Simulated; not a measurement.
Results of PBE (plane waves, PAW) for chalcopyrite AgAlSe₂.

Settings: plane-wave cutoff 520 eV, 8×8×8 k mesh, Fermi–Dirac smearing 0.01 eV, no spin polarisation, scalar-relativistic PAW data made under PBE.

Shape and atoms are relaxed at each volume.

The direct gap at Γ against volume; x = 100 ln(V/25.265 Å³). One gap is withheld.

```
V (Å³/atom)      x  gap (eV)
-----------  -----  --------
24.255       -4.08         ?
24.760       -2.02     1.162
25.265        0.00     1.104
25.771        1.98     1.050
26.276        3.92     1.001
```

**Question.** Fit a straight line to the rows shown, give the volume deformation potential and predict the withheld gap.

**Answer.** Means of the 4 rows: x̄ = 0.970, ȳ = 1.0793 eV. Σ(x − x̄)(y − ȳ) = -0.5318 and Σ(x − x̄)² = 19.604, so the slope is -0.0271 eV per unit of x, and dE_g/d ln V = -2.7 eV. At x = -4.08: 1.0793 + (-0.0271) × (-4.08 − (0.970)) = 1.216 eV. The run gives 1.223 eV, 0.007 eV above the line, as the curve bends the same way over all rows.

Measured, for comparison: band gap 2.55 eV (temperature not stated, no zero-point or thermal correction, direct or pseudo-direct at Γ; as tabulated in Ghosh et al. (2024), arXiv:2401.16805).

Spin–orbit coupling is not included.

Note: the volume lies 6 % above that of the published cell.
